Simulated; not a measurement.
# AlSiH (singlet): RKS PBE0, RPA-PBE over a scan of the distance Si1–Al2, 6-31G

Aim: run AlSiH (singlet) with these functionals over a scan of the distance Si1–Al2, and hold them against the top wave-function level at the same points.

Computed with an electronic-structure code, Gaussian basis. Level: 6-31G, all electrons in the functionals, frozen cores in the correlation of double hybrids and RPA.

The runs, in order: RKS PBE0, RPA-PBE, at 2.158 Å; 2.421 Å; 2.647 Å; 2.864 Å; 3.191 Å; 3.629 Å; 4.219 Å; 4.863 Å; 5.826 Å; 7.135 Å; 9.137 Å.

34 further runs of the same task are left out: 2 for a known fault of the program, 29 that didn't finish, 3 set aside as unsound or not needed.

### 1 The system

The geometry derives from a PBE0/def2-TZVP stationary point (not a proven minimum). One bond is set to the value named and the two fragments are kept rigid.

3 atoms, charge 0, spin multiplicity 1.

Atoms are counted from 1 here; the program's logs count them from 0.

Bond lengths: Si1–Al2 2.647 Å, Si1–H3 1.545 Å. Angles: Al2–Si1–H3 78.2°.

No dispersion term is added.

The geometry shown and the zero of energy belong to the point 2.647 Å. The yardstick, FCI, and other wave-function levels (R restricted, U unrestricted, valence and pair active spaces) come from earlier runs.

### 2 RKS PBE0, 2.158 Å

Contents of in.yaml:

```yaml
crystal:
  periodic: [false, false, false]
  atoms:
    - {symbol: Si, position_ang: [0.000000, -0.058872, 1.042757]}
    - {symbol: Al, position_ang: [0.000000, 0.006659, -1.114248]}
    - {symbol: H, position_ang: [0.000000, 1.462151, 0.771646]}
basis:
  gaussian: {orbitals: 6-31G}
hamiltonian: {xc: {name: PBE0}}
```

Launch:

```sh
$ dft run in.yaml --threads 1 --pin off --events-out ev --progress --plain --max-ram 2393MiB
```

What it wrote:

```text
Functional definition: PBE0
  name "PBE0"
  cite "Adamo & Barone, J. Chem. Phys. 110, 6158 (1999) doi:10.1063/1.478522"
  cite "Perdew, Burke & Ernzerhof, Phys. Rev. Lett. 77, 3865 (1996) doi:10.1103/PhysRevLett.77.3865"
  parent pbe
  parameter a = 0.25
  parameter kappa = 0.804
  parameter beta = 0.06672455060314922
  exchange = (1 - a)*pbe_x(kappa = kappa, mu = beta*pi^2/3) + a*exact_x
  correlation = pbe_c(beta = beta)
310 factors; integrals over basis functions are off by at most 2.1e-4 eV
mean field evaluation 1: about -14476.7866 eV, gradient 1.9e1 eV
mean field evaluation 2: about -14461.8040 eV, gradient 5.3e1 eV
mean field evaluation 4: about -14479.0980 eV, gradient 9.6e-1 eV
mean field evaluation 8: about -14479.1022 eV, gradient 1.3e-2 eV
mean field evaluation 16: about -14479.1022 eV, gradient 2.4e-5 eV
mean field evaluation 32: about -14479.0200 eV, gradient 1.8e0 eV
mean field -14479.10215094 eV, -532.0971897591 hartree, gradient 2.4e-5 eV, S^2 0.000000; 4 other end points of the search recorded, 0 dependent functions left out
reference -14479.10217232 eV, -532.0971905447 hartree; 14, 14 occupied and 14, 14 virtual orbitals, 310 factors
Total energy: -14479.10217232 eV, -532.0971905447 hartree
```

Run time: 0.87 s. Hardware: 1 thread of Arm Neoverse V2, shared host.

### 3 RKS PBE0, 2.421 Å

Contents of in.yaml:

```yaml
crystal:
  periodic: [false, false, false]
  atoms:
    - {symbol: Si, position_ang: [0.000000, -0.062715, 1.169246]}
    - {symbol: Al, position_ang: [0.000000, 0.010803, -1.250638]}
    - {symbol: H, position_ang: [0.000000, 1.458308, 0.898135]}
basis:
  gaussian: {orbitals: 6-31G}
hamiltonian: {xc: {name: PBE0}}
```

Same command.

What it wrote, cut to the lines that bear on the results:

```text
Functional definition: PBE0
  name "PBE0"
  cite "Adamo & Barone, J. Chem. Phys. 110, 6158 (1999) doi:10.1063/1.478522"
  cite "Perdew, Burke & Ernzerhof, Phys. Rev. Lett. 77, 3865 (1996) doi:10.1103/PhysRevLett.77.3865"
  parent pbe
[...]
310 factors; integrals over basis functions are off by at most 2.1e-4 eV
[...]
mean field -14479.28207853 eV, -532.1038019760 hartree, gradient 1.1e-5 eV, S^2 0.000000; 7 other end points of the search recorded, 0 dependent functions left out
reference -14479.28210033 eV, -532.1038027772 hartree; 14, 14 occupied and 14, 14 virtual orbitals, 310 factors
Total energy: -14479.28210033 eV, -532.1038027772 hartree
```

Wall time 1.6 s (1 thread of Arm Neoverse V2, shared host).

### 4 RKS PBE0, 2.647 Å

Contents of in.yaml:

```yaml
crystal:
  periodic: [false, false, false]
  atoms:
    - {symbol: Si, position_ang: [0.000000, -0.066010, 1.277710]}
    - {symbol: Al, position_ang: [0.000000, 0.014356, -1.367591]}
    - {symbol: H, position_ang: [0.000000, 1.455013, 1.006599]}
basis:
  gaussian: {orbitals: 6-31G}
hamiltonian: {xc: {name: PBE0}}
```

Launched as before.

What it wrote, cut to the lines that bear on the results:

```text
Functional definition: PBE0
  name "PBE0"
  cite "Adamo & Barone, J. Chem. Phys. 110, 6158 (1999) doi:10.1063/1.478522"
  cite "Perdew, Burke & Ernzerhof, Phys. Rev. Lett. 77, 3865 (1996) doi:10.1103/PhysRevLett.77.3865"
  parent pbe
[...]
310 factors; integrals over basis functions are off by at most 2.1e-4 eV
[...]
mean field -14479.46958950 eV, -532.1106928771 hartree, gradient 8.8e-6 eV, S^2 0.000000; 4 other end points of the search recorded, 0 dependent functions left out
reference -14479.46961171 eV, -532.1106936932 hartree; 14, 14 occupied and 14, 14 virtual orbitals, 310 factors
Total energy: -14479.46961171 eV, -532.1106936932 hartree
```

It took 1.4 s on 1 thread of Arm Neoverse V2, shared host.

### 5 RKS PBE0, 2.864 Å

Contents of in.yaml:

```yaml
crystal:
  periodic: [false, false, false]
  atoms:
    - {symbol: Si, position_ang: [0.000000, -0.069187, 1.382306]}
    - {symbol: Al, position_ang: [0.000000, 0.017783, -1.480374]}
    - {symbol: H, position_ang: [0.000000, 1.451836, 1.111195]}
basis:
  gaussian: {orbitals: 6-31G}
hamiltonian: {xc: {name: PBE0}}
```

Launched as before.

What it wrote, cut to the lines that bear on the results:

```text
Functional definition: PBE0
  name "PBE0"
  cite "Adamo & Barone, J. Chem. Phys. 110, 6158 (1999) doi:10.1063/1.478522"
  cite "Perdew, Burke & Ernzerhof, Phys. Rev. Lett. 77, 3865 (1996) doi:10.1103/PhysRevLett.77.3865"
  parent pbe
[...]
310 factors; integrals over basis functions are off by at most 2.1e-4 eV
[...]
mean field -14479.46578310 eV, -532.1105529946 hartree, gradient 1.9e-5 eV, S^2 0.000000; 4 other end points of the search recorded, 0 dependent functions left out
reference -14479.46580545 eV, -532.1105538157 hartree; 14, 14 occupied and 14, 14 virtual orbitals, 310 factors
Total energy: -14479.46580545 eV, -532.1105538157 hartree
```

Run time: 0.9 s. Hardware: 1 thread of Arm Neoverse V2, shared host.

From 2.647 Å: +0.4 kJ/mol.

### 6 RKS PBE0, 3.191 Å

Contents of in.yaml:

```yaml
crystal:
  periodic: [false, false, false]
  atoms:
    - {symbol: Si, position_ang: [0.000000, -0.073965, 1.539575]}
    - {symbol: Al, position_ang: [0.000000, 0.022935, -1.649953]}
    - {symbol: H, position_ang: [0.000000, 1.447058, 1.268464]}
basis:
  gaussian: {orbitals: 6-31G}
hamiltonian: {xc: {name: PBE0}}
```

The command is unchanged.

What it wrote:

```text
Functional definition: PBE0
  name "PBE0"
  cite "Adamo & Barone, J. Chem. Phys. 110, 6158 (1999) doi:10.1063/1.478522"
  cite "Perdew, Burke & Ernzerhof, Phys. Rev. Lett. 77, 3865 (1996) doi:10.1103/PhysRevLett.77.3865"
  parent pbe
  parameter a = 0.25
  parameter kappa = 0.804
  parameter beta = 0.06672455060314922
  exchange = (1 - a)*pbe_x(kappa = kappa, mu = beta*pi^2/3) + a*exact_x
  correlation = pbe_c(beta = beta)
310 factors; integrals over basis functions are off by at most 2.1e-4 eV
mean field evaluation 1: about -14478.5461 eV, gradient 9.2e0 eV
mean field evaluation 2: about -14477.5768 eV, gradient 1.5e1 eV
mean field evaluation 4: about -14479.2430 eV, gradient 3.3e-1 eV
mean field evaluation 8: about -14479.2400 eV, gradient 5.7e-3 eV
mean field evaluation 16: about -14479.2116 eV, gradient 1.5e0 eV
mean field -14479.23997603 eV, -532.1022547378 hartree, gradient 4.9e-5 eV, S^2 0.000000; 1 other end points of the search recorded, 0 dependent functions left out
reference -14479.23999893 eV, -532.1022555794 hartree; 14, 14 occupied and 14, 14 virtual orbitals, 310 factors
Total energy: -14479.23999893 eV, -532.1022555794 hartree
```

Run time: 0.51 s. Hardware: 1 thread of Arm Neoverse V2, shared host.

From 2.647 Å: +22.2 kJ/mol.

### 7 RKS PBE0, 3.629 Å

Contents of in.yaml:

```yaml
crystal:
  periodic: [false, false, false]
  atoms:
    - {symbol: Si, position_ang: [0.000000, -0.080365, 1.750230]}
    - {symbol: Al, position_ang: [0.000000, 0.029835, -1.877096]}
    - {symbol: H, position_ang: [0.000000, 1.440658, 1.479119]}
basis:
  gaussian: {orbitals: 6-31G}
hamiltonian: {xc: {name: PBE0}}
```

Launched as before.

What it wrote:

```text
Functional definition: PBE0
  name "PBE0"
  cite "Adamo & Barone, J. Chem. Phys. 110, 6158 (1999) doi:10.1063/1.478522"
  cite "Perdew, Burke & Ernzerhof, Phys. Rev. Lett. 77, 3865 (1996) doi:10.1103/PhysRevLett.77.3865"
  parent pbe
  parameter a = 0.25
  parameter kappa = 0.804
  parameter beta = 0.06672455060314922
  exchange = (1 - a)*pbe_x(kappa = kappa, mu = beta*pi^2/3) + a*exact_x
  correlation = pbe_c(beta = beta)
310 factors; integrals over basis functions are off by at most 2.1e-4 eV
mean field evaluation 1: about -14477.5459 eV, gradient 1.1e1 eV
mean field evaluation 2: about -14472.6605 eV, gradient 2.7e1 eV
mean field evaluation 4: about -14478.7936 eV, gradient 7.4e-1 eV
mean field evaluation 8: about -14478.7947 eV, gradient 2.6e-3 eV
mean field evaluation 16: about -14478.5032 eV, gradient 3.1e0 eV
mean field -14478.79467805 eV, -532.0858903390 hartree, gradient 6.1e-5 eV, S^2 0.000000; 1 other end points of the search recorded, 0 dependent functions left out
reference -14478.79470168 eV, -532.0858912071 hartree; 14, 14 occupied and 14, 14 virtual orbitals, 310 factors
Total energy: -14478.79470168 eV, -532.0858912071 hartree
```

Wall time 0.51 s (1 thread of Arm Neoverse V2, shared host).

From 2.647 Å: +65.1 kJ/mol.

### 8 RKS PBE0, 4.219 Å

Contents of in.yaml:

```yaml
crystal:
  periodic: [false, false, false]
  atoms:
    - {symbol: Si, position_ang: [0.000000, -0.549713, 1.496055]}
    - {symbol: Al, position_ang: [0.000000, -0.421596, -2.720999]}
    - {symbol: H, position_ang: [0.000000, 0.971310, 1.224944]}
basis:
  gaussian: {orbitals: 6-31G}
hamiltonian: {xc: {name: PBE0}}
```

The command is unchanged.

What it wrote:

```text
Functional definition: PBE0
  name "PBE0"
  cite "Adamo & Barone, J. Chem. Phys. 110, 6158 (1999) doi:10.1063/1.478522"
  cite "Perdew, Burke & Ernzerhof, Phys. Rev. Lett. 77, 3865 (1996) doi:10.1103/PhysRevLett.77.3865"
  parent pbe
  parameter a = 0.25
  parameter kappa = 0.804
  parameter beta = 0.06672455060314922
  exchange = (1 - a)*pbe_x(kappa = kappa, mu = beta*pi^2/3) + a*exact_x
  correlation = pbe_c(beta = beta)
310 factors; integrals over basis functions are off by at most 2.1e-4 eV
mean field evaluation 1: about -14476.0126 eV, gradient 1.3e1 eV
mean field evaluation 2: about -14424.3793 eV, gradient 5.2e1 eV
mean field evaluation 4: about -14478.0927 eV, gradient 3.4e0 eV
mean field evaluation 8: about -14478.1985 eV, gradient 1.1e-2 eV
mean field evaluation 16: about -14478.1985 eV, gradient 5.0e-5 eV
mean field -14478.19854644 eV, -532.0639829061 hartree, gradient 5.0e-5 eV, S^2 0.000000; 4 other end points of the search recorded, 0 dependent functions left out
reference -14478.19857092 eV, -532.0639838058 hartree; 14, 14 occupied and 14, 14 virtual orbitals, 310 factors
Total energy: -14478.19857092 eV, -532.0639838058 hartree
```

Run time: 0.63 s. Hardware: 1 thread of Arm Neoverse V2, shared host.

From 2.647 Å: +122.6 kJ/mol.

### 9 RKS PBE0, 4.863 Å

Contents of in.yaml:

```yaml
crystal:
  periodic: [false, false, false]
  atoms:
    - {symbol: Si, position_ang: [0.000000, -0.556232, 1.710623]}
    - {symbol: Al, position_ang: [0.000000, -0.408559, -3.150135]}
    - {symbol: H, position_ang: [0.000000, 0.964791, 1.439512]}
basis:
  gaussian: {orbitals: 6-31G}
hamiltonian: {xc: {name: PBE0}}
```

Same command.

What it wrote, cut to the lines that bear on the results:

```text
Functional definition: PBE0
  name "PBE0"
  cite "Adamo & Barone, J. Chem. Phys. 110, 6158 (1999) doi:10.1063/1.478522"
  cite "Perdew, Burke & Ernzerhof, Phys. Rev. Lett. 77, 3865 (1996) doi:10.1103/PhysRevLett.77.3865"
  parent pbe
[...]
310 factors; integrals over basis functions are off by at most 2.1e-4 eV
[...]
mean field -14477.68617076 eV, -532.0451534472 hartree, gradient 1.1e-5 eV, S^2 0.000000; 8 other end points of the search recorded, 0 dependent functions left out
reference -14477.68619634 eV, -532.0451543875 hartree; 14, 14 occupied and 14, 14 virtual orbitals, 310 factors
Total energy: -14477.68619634 eV, -532.0451543875 hartree
```

Run time: 1.1 s. Hardware: 1 thread of Arm Neoverse V2, shared host.

From 2.647 Å: +172.1 kJ/mol.

### 10 RKS PBE0, 5.826 Å

Contents of in.yaml:

```yaml
crystal:
  periodic: [false, false, false]
  atoms:
    - {symbol: Si, position_ang: [0.000000, -0.565980, 2.031475]}
    - {symbol: Al, position_ang: [0.000000, -0.389064, -3.791838]}
    - {symbol: H, position_ang: [0.000000, 0.955043, 1.760364]}
basis:
  gaussian: {orbitals: 6-31G}
hamiltonian: {xc: {name: PBE0}}
```

The command is unchanged.

What it wrote, cut to the lines that bear on the results:

```text
Functional definition: PBE0
  name "PBE0"
  cite "Adamo & Barone, J. Chem. Phys. 110, 6158 (1999) doi:10.1063/1.478522"
  cite "Perdew, Burke & Ernzerhof, Phys. Rev. Lett. 77, 3865 (1996) doi:10.1103/PhysRevLett.77.3865"
  parent pbe
[...]
310 factors; integrals over basis functions are off by at most 2.7e-4 eV
[...]
mean field -14477.19980884 eV, -532.0272799765 hartree, gradient 1.2e-5 eV, S^2 0.000000; 4 other end points of the search recorded, 0 dependent functions left out
reference -14477.19983645 eV, -532.0272809909 hartree; 14, 14 occupied and 14, 14 virtual orbitals, 310 factors
Total energy: -14477.19983645 eV, -532.0272809909 hartree
```

Run time: 0.87 s. Hardware: 1 thread of Arm Neoverse V2, shared host.

From 2.647 Å: +219.0 kJ/mol.

### 11 RKS PBE0, 7.135 Å

Contents of in.yaml:

```yaml
crystal:
  periodic: [false, false, false]
  atoms:
    - {symbol: Si, position_ang: [0.000000, -0.579230, 2.467607]}
    - {symbol: Al, position_ang: [0.000000, -0.362564, -4.664103]}
    - {symbol: H, position_ang: [0.000000, 0.941793, 2.196496]}
basis:
  gaussian: {orbitals: 6-31G}
hamiltonian: {xc: {name: PBE0}}
```

The command is unchanged.

What it wrote, cut to the lines that bear on the results:

```text
Functional definition: PBE0
  name "PBE0"
  cite "Adamo & Barone, J. Chem. Phys. 110, 6158 (1999) doi:10.1063/1.478522"
  cite "Perdew, Burke & Ernzerhof, Phys. Rev. Lett. 77, 3865 (1996) doi:10.1103/PhysRevLett.77.3865"
  parent pbe
[...]
310 factors; integrals over basis functions are off by at most 2.1e-4 eV
[...]
mean field -14476.88549121 eV, -532.0157290166 hartree, gradient 2.2e-6 eV, S^2 0.000000; 5 other end points of the search recorded, 0 dependent functions left out
reference -14476.88551916 eV, -532.0157300437 hartree; 14, 14 occupied and 14, 14 virtual orbitals, 310 factors
Total energy: -14476.88551916 eV, -532.0157300437 hartree
```

It took 3.2 s on 1 thread of Arm Neoverse V2, shared host.

From 2.647 Å: +249.3 kJ/mol.

### 12 RKS PBE0, 9.137 Å

Contents of in.yaml:

```yaml
crystal:
  periodic: [false, false, false]
  atoms:
    - {symbol: Si, position_ang: [0.000000, -0.599494, 3.134632]}
    - {symbol: Al, position_ang: [0.000000, -0.322034, -5.998154]}
    - {symbol: H, position_ang: [0.000000, 0.921529, 2.863521]}
basis:
  gaussian: {orbitals: 6-31G}
hamiltonian: {xc: {name: PBE0}}
```

The command is unchanged.

What it wrote, cut to the lines that bear on the results:

```text
Functional definition: PBE0
  name "PBE0"
  cite "Adamo & Barone, J. Chem. Phys. 110, 6158 (1999) doi:10.1063/1.478522"
  cite "Perdew, Burke & Ernzerhof, Phys. Rev. Lett. 77, 3865 (1996) doi:10.1103/PhysRevLett.77.3865"
  parent pbe
[...]
310 factors; integrals over basis functions are off by at most 2.1e-4 eV
[...]
mean field -14476.73296783 eV, -532.0101238857 hartree, gradient 4.3e-6 eV, S^2 0.000000; 5 other end points of the search recorded, 0 dependent functions left out
reference -14476.73299984 eV, -532.0101250619 hartree; 14, 14 occupied and 14, 14 virtual orbitals, 310 factors
Total energy: -14476.73299984 eV, -532.0101250619 hartree
```

It took 4.5 s on 1 thread of Arm Neoverse V2, shared host.

From 2.647 Å: +264.0 kJ/mol.

### 13 RPA-PBE, 2.158 Å

Contents of in.yaml:

```yaml
crystal:
  periodic: [false, false, false]
  atoms:
    - {symbol: Si, position_ang: [0.000000, -0.058872, 1.042757]}
    - {symbol: Al, position_ang: [0.000000, 0.006659, -1.114248]}
    - {symbol: H, position_ang: [0.000000, 1.462151, 0.771646]}
basis:
  gaussian: {orbitals: 6-31G}
magnetization: {spin_polarized: true, initial_magnetization: 0}
hamiltonian: {xc: {name: PBE}}
correlation: {method: rpa, electrons: outside_noble_gas}
```

Launched as before.

What it wrote, cut to the lines that bear on the results:

```text
Functional definition: PBE
  name "PBE"
  cite "Perdew, Burke & Ernzerhof, Phys. Rev. Lett. 77, 3865 (1996) doi:10.1103/PhysRevLett.77.3865"
  parent pbe
[...]
310 factors; integrals over basis functions are off by at most 2.1e-4 eV
[...]
mean field -14478.32279148 eV, -532.0685488273 hartree, gradient 4.4e-6 eV, S^2 0.869707; 15 other end points of the search recorded, 0 dependent functions left out
10 core orbitals not correlated: weight in the atoms' cores, before any rotation towards them, 1.000 or more for the frozen orbitals, at most 0.000 for the correlated occupied ones
reference -14455.64303625 eV, -531.2350831953 hartree; 4, 4 occupied and 14, 14 virtual orbitals, 310 factors
Total energy: -14460.19225199 eV, -531.4022637902 hartree
```

It took 7.5 s on 1 thread of Arm Neoverse V2, shared host.

From the report: ⟨S²⟩ of the determinant 0.870 (pure singlet: 0.00). The determinant is far from a pure spin state, so its energy mixes those of several spin states (harmless only where they are near-degenerate, as at dissociation).

### 14 RPA-PBE, 2.421 Å

Contents of in.yaml:

```yaml
crystal:
  periodic: [false, false, false]
  atoms:
    - {symbol: Si, position_ang: [0.000000, -0.062715, 1.169246]}
    - {symbol: Al, position_ang: [0.000000, 0.010803, -1.250638]}
    - {symbol: H, position_ang: [0.000000, 1.458308, 0.898135]}
basis:
  gaussian: {orbitals: 6-31G}
magnetization: {spin_polarized: true, initial_magnetization: 0}
hamiltonian: {xc: {name: PBE}}
correlation: {method: rpa, electrons: outside_noble_gas}
```

Launched as before.

What it wrote, cut to the lines that bear on the results:

```text
Functional definition: PBE
  name "PBE"
  cite "Perdew, Burke & Ernzerhof, Phys. Rev. Lett. 77, 3865 (1996) doi:10.1103/PhysRevLett.77.3865"
  parent pbe
[...]
310 factors; integrals over basis functions are off by at most 2.1e-4 eV
[...]
mean field -14478.76822270 eV, -532.0849181227 hartree, gradient 9.9e-7 eV, S^2 1.007051; 15 other end points of the search recorded, 0 dependent functions left out
10 core orbitals not correlated: weight in the atoms' cores, before any rotation towards them, 1.000 or more for the frozen orbitals, at most 0.000 for the correlated occupied ones
reference -14456.44998824 eV, -531.2647381339 hartree; 4, 4 occupied and 14, 14 virtual orbitals, 310 factors
Total energy: -14460.78467871 eV, -531.4240350705 hartree
```

It took 9.5 s on 1 thread of Arm Neoverse V2, shared host.

From the report: ⟨S²⟩ of the determinant 1.007 (pure singlet: 0.00). The determinant is far from a pure spin state, so its energy mixes those of several spin states (harmless only where they are near-degenerate, as at dissociation).

### 15 RPA-PBE, 2.647 Å

Contents of in.yaml:

```yaml
crystal:
  periodic: [false, false, false]
  atoms:
    - {symbol: Si, position_ang: [0.000000, -0.066010, 1.277710]}
    - {symbol: Al, position_ang: [0.000000, 0.014356, -1.367591]}
    - {symbol: H, position_ang: [0.000000, 1.455013, 1.006599]}
basis:
  gaussian: {orbitals: 6-31G}
magnetization: {spin_polarized: true, initial_magnetization: 0}
hamiltonian: {xc: {name: PBE}}
correlation: {method: rpa, electrons: outside_noble_gas}
```

Launched as before.

What it wrote, cut to the lines that bear on the results:

```text
Functional definition: PBE
  name "PBE"
  cite "Perdew, Burke & Ernzerhof, Phys. Rev. Lett. 77, 3865 (1996) doi:10.1103/PhysRevLett.77.3865"
  parent pbe
[...]
310 factors; integrals over basis functions are off by at most 2.1e-4 eV
[...]
mean field -14478.72103543 eV, -532.0831840225 hartree, gradient 1.6e-9 eV, S^2 0.995099; 17 other end points of the search recorded, 0 dependent functions left out
10 core orbitals not correlated: weight in the atoms' cores, before any rotation towards them, 1.000 or more for the frozen orbitals, at most 0.000 for the correlated occupied ones
reference -14456.47027184 eV, -531.2654835426 hartree; 4, 4 occupied and 14, 14 virtual orbitals, 310 factors
Total energy: -14460.83233003 eV, -531.4257862245 hartree
```

Wall time 12 s (1 thread of Arm Neoverse V2, shared host).

From the report: ⟨S²⟩ of the determinant 0.995 (pure singlet: 0.00). The determinant is far from a pure spin state, so its energy mixes those of several spin states (harmless only where they are near-degenerate, as at dissociation).

### 16 RPA-PBE, 2.864 Å

Contents of in.yaml:

```yaml
crystal:
  periodic: [false, false, false]
  atoms:
    - {symbol: Si, position_ang: [0.000000, -0.069187, 1.382306]}
    - {symbol: Al, position_ang: [0.000000, 0.017783, -1.480374]}
    - {symbol: H, position_ang: [0.000000, 1.451836, 1.111195]}
basis:
  gaussian: {orbitals: 6-31G}
magnetization: {spin_polarized: true, initial_magnetization: 0}
hamiltonian: {xc: {name: PBE}}
correlation: {method: rpa, electrons: outside_noble_gas}
```

Same command.

What it wrote, cut to the lines that bear on the results:

```text
Functional definition: PBE
  name "PBE"
  cite "Perdew, Burke & Ernzerhof, Phys. Rev. Lett. 77, 3865 (1996) doi:10.1103/PhysRevLett.77.3865"
  parent pbe
[...]
310 factors; integrals over basis functions are off by at most 2.1e-4 eV
[...]
mean field -14478.56481417 eV, -532.0774429969 hartree, gradient 1.7e-6 eV, S^2 0.925115; 14 other end points of the search recorded, 0 dependent functions left out
10 core orbitals not correlated: weight in the atoms' cores, before any rotation towards them, 1.000 or more for the frozen orbitals, at most 0.000 for the correlated occupied ones
reference -14456.37187120 eV, -531.2618673859 hartree; 4, 4 occupied and 14, 14 virtual orbitals, 310 factors
Total energy: -14460.75795966 eV, -531.4230531637 hartree
```

Run time: 8.5 s. Hardware: 1 thread of Arm Neoverse V2, shared host.

From the report: ⟨S²⟩ of the determinant 0.925 (pure singlet: 0.00). The determinant is far from a pure spin state, so its energy mixes those of several spin states (harmless only where they are near-degenerate, as at dissociation).

From 2.647 Å: +7.2 kJ/mol.

(Part 1 of 2 ends here.)
